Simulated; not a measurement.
With the unnamed program at the PBE level (PAW), SnPd$_{3}$ in the Cu3Au type structure (Pm-3m) relaxes to a = 4.039 Å. Pd has 12 nearest neighbours from 2.86 Å (cuboctahedral); Sn has 12 nearest neighbours from 2.86 Å (cuboctahedral). Its formation energy from the elements is -0.50 eV/atom, with no fitted shifts.

Electronic character: metallic (no gap).

An equation-of-state fit gives a bulk modulus of 149 GPa.

Measured, for comparison: ΔH_f (eV/atom) -0.60 [room temperature; 298 K; as given in Amanda Wang, Ryan Kingsbury, Matthew McDermott et al., Scientific Reports (2021), doi:10.1038/s41598-021-94550-5] against -0.50. The calculation is for a static lattice.

The workflow started from an entry of the Crystallography Open Database (COD), which files this formula under 2 space groups. Its standing as an ambient phase is unchecked. The PBE relaxation kept the symmetry of its start; its stability against distortions is not shown here. The run is not spin-polarised. The references are the lowest solids computed at this level, not always the standard phases. Spin–orbit coupling is left out wherever it is not named.

Potentials: the later of the program's two PAW sets.
